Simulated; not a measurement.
PbSe (rock salt, Fm-3m), r²SCAN (plane waves, PAW), all energies at zero smearing, with the estimated change up to a 700 eV cutoff added, with one set of potentials and settings (totals compare only within such a set). Cell of 2 atoms (1 Se, 1 Pb): -17400.334 eV.

```csv
element,reference phase,E (eV/atom)
Se,"P3_121, 3 atoms in the cell",-5478.1269
Pb,"Fm-3m, 1 atoms in the cell",-11920.8594
```

Formation energy per atom, worked out: (-17400.334 − 1×(-5478.1269) − 1×(-11920.8594))/2 = -0.674 eV/atom (-65 kJ per mol of atoms), at 0 K, without zero-point energy or fitted corrections.

Measured, for comparison: ΔH_f (eV/atom) -0.52 [room temperature; 298 K; as given in Amanda Wang, Ryan Kingsbury, Matthew McDermott et al., Scientific Reports (2021), doi:10.1038/s41598-021-94550-5] against -0.67. The calculation is for a static lattice.

Symmetry was held in the r²SCAN relaxation; of distortions, only those at the zone centre were tested. The references are the lowest solids computed at this level, not always the standard phases. Spin–orbit coupling is left out wherever it is not named.

Potentials: the later of the program's two PAW sets.
